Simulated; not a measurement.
# CH4+ (doublet): one geometry, many settings at a displaced geometry (v2)

Aim: run CH4+ (doublet) at one geometry under a spread of methods and options, and see what each costs and gives.

Computed with an electronic-structure code, Gaussian basis. Level: the settings change from run to run.

13 further runs of the same task are left out: 1 for a mislabelled method, 3 that didn't finish, 9 set aside as unsound or not needed.

**1. The geometry**

The geometry is a PBE0/def2-TZVP stationary point (not a proven minimum) with its atoms shifted at random (size 0.100 Å).

5 atoms, charge 1, spin multiplicity 2.

Atoms are counted from 1 here; the program's logs count them from 0.

Bond lengths: C1–H2 1.092 Å, C1–H3 1.171 Å, C1–H4 1.056 Å, C1–H5 1.213 Å. Angles: H2–C1–H3 94.7°, H2–C1–H4 96.1°, H2–C1–H5 156.9°, H3–C1–H4 136.2°, H3–C1–H5 93.6°, H4–C1–H5 92.7°.

**2. MP2 on ROHF/cc-pVDZ**

Input file in.yaml:

```yaml
crystal:
  periodic: [false, false, false]
  atoms:
    - {symbol: C, position_ang: [0.023026, 0.012154, 0.002804]}
    - {symbol: H, position_ang: [0.222801, 0.770520, 0.762377]}
    - {symbol: H, position_ang: [-0.439427, -0.756941, 0.754425]}
    - {symbol: H, position_ang: [-0.344342, 0.679060, -0.728481]}
    - {symbol: H, position_ang: [0.286592, -0.837471, -0.821728]}
basis:
  gaussian: {orbitals: cc-pVDZ}
total_charge: 1
magnetization: {spin_polarized: false, initial_magnetization: 1}
correlation: {method: mp2, electrons: all}
scf: {lower_state_search: light}
```

Started as:

```sh
> dft run in.yaml --threads 1 --pin off --events-out ev --progress --plain --max-ram 2393MiB
```

Standard output:

```text
Functional definition: HF
  name "HF"
  cite "Fock, Z. Phys. 61, 126 (1930) doi:10.1007/BF01340294"
  parent pbe
  exchange = exact_x
  correlation = 0
301 factors; integrals over basis functions are off by at most 1.0e-3 eV
mean field evaluation 1: about -1080.3779 eV, gradient 2.1e1 eV
mean field evaluation 2: about -1080.3775 eV, gradient 2.1e1 eV
mean field evaluation 4: about -1081.5221 eV, gradient 9.6e-1 eV
mean field evaluation 8: about -1081.5254 eV, gradient 1.9e-6 eV
mean field -1081.52539628 eV, -39.7453252290 hartree, gradient 2.7e-6 eV, S^2 0.750000; 0 other end points of the search recorded, 0 dependent functions left out
mean field evaluation 16: about -1081.6160 eV, gradient 8.2e-4 eV
reference -1081.52539628 eV, -39.7453252290 hartree; 5, 4 occupied and 29, 30 virtual orbitals, 301 factors
second order -3.80089782 eV of doubles, -0.05840642 eV of singles
Total energy: -1085.38470052 eV, -39.8871520439 hartree
```

It took 0.12 s on 1 thread of Arm Neoverse V1, shared host.

**3. CASSCF(7,5)/cc-pVDZ**

in.yaml, as its differences from that of step 2:

```diff
@@ -12,3 +12,4 @@
 magnetization: {spin_polarized: false, initial_magnetization: 1}
-correlation: {method: mp2, electrons: all}
+correlation: {active_space: {window: {electrons: 7, orbitals: 5}}}
 scf: {lower_state_search: light}
+output: {forces: true}
```

The command is unchanged.

Standard output (excerpt; [...] marks lines left out):

```text
Functional definition: HF
  name "HF"
  cite "Fock, Z. Phys. 61, 126 (1930) doi:10.1007/BF01340294"
  parent pbe
[...]
301 factors; integrals over basis functions are off by at most 1.0e-3 eV
[...]
mean field -1081.52539628 eV, -39.7453252290 hartree, gradient 2.7e-6 eV, S^2 0.750000; 0 other end points of the search recorded, 0 dependent functions left out
reference -1081.52539628 eV, -39.7453252290 hartree; 5, 4 occupied and 29, 30 virtual orbitals, 301 factors
state -1082.01110596 eV, -39.7631747307 hartree
[...]
Total energy: -1082.01110596 eV, -39.7631747307 hartree
Atom 0 at     0.023026     0.012154     0.002804 Å, force    -0.634496    -3.603227     0.534318 eV/Å
Atom 1 at     0.222801     0.770520     0.762377 Å, force     0.778683     0.332217     0.619425 eV/Å
Atom 2 at    -0.439427    -0.756941     0.754425 Å, force     0.583571     0.787650    -0.984580 eV/Å
Atom 3 at    -0.344342     0.679060    -0.728481 Å, force    -0.830860     1.357741    -1.613788 eV/Å
Atom 4 at     0.286592    -0.837471    -0.821728 Å, force     0.103102     1.125619     1.444625 eV/Å
Dipole moment:    -0.041140    -0.058248     0.002051 e Å
```

It took 0.27 s on 1 thread of Arm Neoverse V1, shared host.

From the report: 50 determinants; active occupations 2.00, 2.00, 1.98, 1.00, 0.02.

**4. MRCISD+Q(relaxed)(3,8)/6-31G***

in.yaml, as its differences from that of step 3:

```diff
@@ -9,7 +9,5 @@
 basis:
-  gaussian: {orbitals: cc-pVDZ}
+  gaussian: {orbitals: "6-31G*"}
 total_charge: 1
 magnetization: {spin_polarized: false, initial_magnetization: 1}
-correlation: {active_space: {window: {electrons: 7, orbitals: 5}}}
-scf: {lower_state_search: light}
-output: {forces: true}
+correlation: {method: fic_mrcisd_q_relaxed, electrons: outside_noble_gas, active_space: {window: {electrons: 3, orbitals: 8}, states: [{multiplicity: 2, weights: [0.5, 1]}]}}
```

Same command.

Standard output (excerpt; [...] marks lines left out):

```text
Functional definition: HF
  name "HF"
  cite "Fock, Z. Phys. 61, 126 (1930) doi:10.1007/BF01340294"
  parent pbe
[...]
449 factors; integrals over basis functions are off by at most 1.0e-7 eV
[...]
mean field -1081.24202337 eV, -39.7349114666 hartree, gradient 2.8e-6 eV, S^2 0.750000; 0 other end points of the search recorded, 0 dependent functions left out
reference -1081.24202337 eV, -39.7349114666 hartree; 5, 4 occupied and 18, 19 virtual orbitals, 449 factors
state -1082.05038106 eV, -39.7646180640 hartree
state -1077.36689602 eV, -39.5925031632 hartree
contracted CI cycle   1: correlation -0.00000000 eV, -0.0000000000 hartree, residual 1.55e1 eV
contracted CI cycle   2: correlation -2.82769096 eV, -0.1039157262 hartree, residual 3.77e0 eV
contracted CI cycle   3: correlation -3.02529178 eV, -0.1111774223 hartree, residual 1.41e0 eV
[...]
contracted CI cycle  18: correlation -3.22441967 eV, -0.1184952374 hartree, residual 9.25e-3 eV
contracted CI cycle  19: correlation -3.22441978 eV, -0.1184952412 hartree, residual 6.97e-3 eV
contracted CI cycle  20: correlation -3.22441972 eV, -0.1184952390 hartree, residual 6.69e-3 eV
contracted CI cycle  21: correlation -3.22442011 eV, -0.1184952534 hartree, residual 4.35e-3 eV
contracted CI cycle  22: correlation -3.22442002 eV, -0.1184952500 hartree, residual 4.59e-3 eV
contracted CI cycle  23: correlation -3.22442019 eV, -0.1184952563 hartree, residual 3.06e-3 eV
contracted CI cycle  24: correlation -3.22442032 eV, -0.1184952612 hartree, residual 1.91e-3 eV
contracted CI cycle  25: correlation -3.22442015 eV, -0.1184952551 hartree, residual 1.43e-2 eV
contracted CI cycle  26: correlation -3.22442030 eV, -0.1184952603 hartree, residual 1.22e-3 eV
state -1077.36689602 eV, -39.5925031632 hartree; corrected -1080.76438383 eV, -39.7173585373 hartree
Total energy: -1082.26741535 eV, -39.7725939270 hartree
```

Wall time 5.5 s (1 thread of Arm Neoverse V1, shared host); peak memory 0.26 GiB.

From the report: 224 determinants; active occupations (of the averaged states) 1.64, 1.32, 0.03, 0.01, 0.00, 0.00, 0.00, 0.00.

**5. NEVPT2(7,7)/6-31G***

in.yaml, as its differences from that of step 4:

```diff
@@ -12,2 +12,2 @@
 magnetization: {spin_polarized: false, initial_magnetization: 1}
-correlation: {method: fic_mrcisd_q_relaxed, electrons: outside_noble_gas, active_space: {window: {electrons: 3, orbitals: 8}, states: [{multiplicity: 2, weights: [0.5, 1]}]}}
+correlation: {method: sc_nevpt2, electrons: valence, active_space: {window: {electrons: 7, orbitals: 7}}}
```

Same command.

Standard output (excerpt; [...] marks lines left out):

```text
Functional definition: HF
  name "HF"
  cite "Fock, Z. Phys. 61, 126 (1930) doi:10.1007/BF01340294"
  parent pbe
[...]
270 factors; integrals over basis functions are off by at most 6.0e-4 eV
[...]
mean field -1081.24202688 eV, -39.7349115956 hartree, gradient 2.8e-6 eV, S^2 0.750000; 0 other end points of the search recorded, 0 dependent functions left out
reference -1081.24202688 eV, -39.7349115956 hartree; 5, 4 occupied and 18, 19 virtual orbitals, 270 factors
state -1082.78076012 eV, -39.7914589993 hartree
state -1082.78076012 eV, -39.7914589993 hartree; corrected -1084.72754005 eV, -39.8630018422 hartree
state -1082.74956182 eV, -39.7903124829 hartree
state -1082.74956182 eV, -39.7903124829 hartree; corrected -1084.72433227 eV, -39.8628839583 hartree
state -1082.78076012 eV, -39.7914589993 hartree; corrected -1084.72754005 eV, -39.8630018422 hartree
Total energy: -1084.72754005 eV, -39.8630018422 hartree
```

Run time: 5 s. Hardware: 1 thread of Arm Neoverse V1, shared host.

From the report: 1,225 determinants; active occupations 1.99, 1.98, 1.97, 1.00, 0.03, 0.02, 0.02.

**6. CCSDT(Q)/B/cc-pVDZ**

in.yaml, as its differences from that of step 5:

```diff
@@ -9,5 +9,8 @@
 basis:
-  gaussian: {orbitals: "6-31G*"}
+  gaussian: {orbitals: cc-pVDZ}
 total_charge: 1
 magnetization: {spin_polarized: false, initial_magnetization: 1}
-correlation: {method: sc_nevpt2, electrons: valence, active_space: {window: {electrons: 7, orbitals: 7}}}
+hamiltonian: {xc: {name: B3LYP}, pseudopotentials: {relativity: none}}
+correlation: {method: ccsdt_q_b, electrons: all, diis_vectors: 1}
+scf: {lower_state_search: light}
+output: {forces: true}
```

Same command.

Standard output (excerpt; [...] marks lines left out):

```text
Functional definition: B3LYP
  name "B3LYP"
  cite "Stephens, Devlin, Chabalowski & Frisch, J. Phys. Chem. 98, 11623 (1994) doi:10.1021/j100096a001"
  cite "Becke, Phys. Rev. A 38, 3098 (1988) doi:10.1103/PhysRevA.38.3098"
  cite "Lee, Yang & Parr, Phys. Rev. B 37, 785 (1988) doi:10.1103/PhysRevB.37.785"
  cite "Vosko, Wilk & Nusair, Can. J. Phys. 58, 1200 (1980) doi:10.1139/p80-159"
[...]
644 factors; integrals over basis functions are off by at most 1.6e-7 eV
[...]
mean field -1089.60919028 eV, -40.0423991792 hartree, gradient 3.2e-6 eV, S^2 0.750000; 0 other end points of the search recorded, 0 dependent functions left out
[...]
reference -1081.43073185 eV, -39.7418463755 hartree; 5, 4 occupied and 29, 30 virtual orbitals, 644 factors
second order -3.85423946 eV of doubles, -0.13912479 eV of singles
cycle   1  -4.43953729 eV  change   -4.5e-1 eV  update   4.5e-2
[...]
cycle  16  -4.69089536 eV  change   -5.5e-7 eV  update   7.9e-7
perturbative correction -0.00437248 eV, -0.0001606857 hartree
[...]
Total energy: -1086.12599969 eV, -39.9143942860 hartree
Atom 0 at     0.023026     0.012154     0.002804 Å, force    -0.384695    -3.970575     0.379649 eV/Å
Atom 1 at     0.222801     0.770520     0.762377 Å, force     0.885323     0.617198     0.848961 eV/Å
Atom 2 at    -0.439427    -0.756941     0.754425 Å, force     0.407380     0.485819    -0.741489 eV/Å
Atom 3 at    -0.344342     0.679060    -0.728481 Å, force    -0.995443     1.639622    -1.981834 eV/Å
Atom 4 at     0.286592    -0.837471    -0.821728 Å, force     0.087435     1.227935     1.494713 eV/Å
Dipole moment:    -0.035453    -0.070114    -0.018266 e Å
```

It took 93 s on 1 thread of Arm Neoverse V1, shared host; peak memory 1.2 GiB.

From the report: correlation -4.6953 eV; T1 0.011; largest double amplitude 0.04. The orbitals are Kohn-Sham ones, so correlation energy and T1 don't compare with those on Hartree-Fock orbitals.

**7. All runs side by side**

Where basis and cores are those of an earlier UCCSDT(Q)/cc-pVDZ run (-1086.0588 eV), and the state is the same kind, the miss against it is given.

```tsv
level	correlated	functions	energy (eV)	from UCCSDT(Q) (meV)	time
MP2 on ROHF/cc-pVDZ	all	34	-1085.3847		0.12 s
CASSCF(7,5)/cc-pVDZ		34	-1082.0111	4047.7	0.27 s
MRCISD+Q(relaxed)(3,8)/6-31G* (mean of several states)	outside noble gas	23	-1082.2674		5.5 s
NEVPT2(7,7)/6-31G*	valence	23	-1084.7275		5 s
CCSDT(Q)/B/cc-pVDZ (on B3LYP orbitals)	all	34	-1086.1260		93 s
```

**8. Summary of results**

| quantity | value |
| --- | --- |
| runs | 5 |
| quickest | MP2 on ROHF/cc-pVDZ, 0.12 s |
| slowest | CCSDT(Q)/B/cc-pVDZ (on B3LYP orbitals), 93 s |

Total energies in different bases, with other cores or another treatment of relativity can't be set against each other. CCSDT(Q)/B/cc-pVDZ (on B3LYP orbitals) took 771 times as long as MP2 on ROHF/cc-pVDZ; the jobs differ in more than the method. Hartree-Fock, CASSCF and CASCI lack dynamic correlation by design.
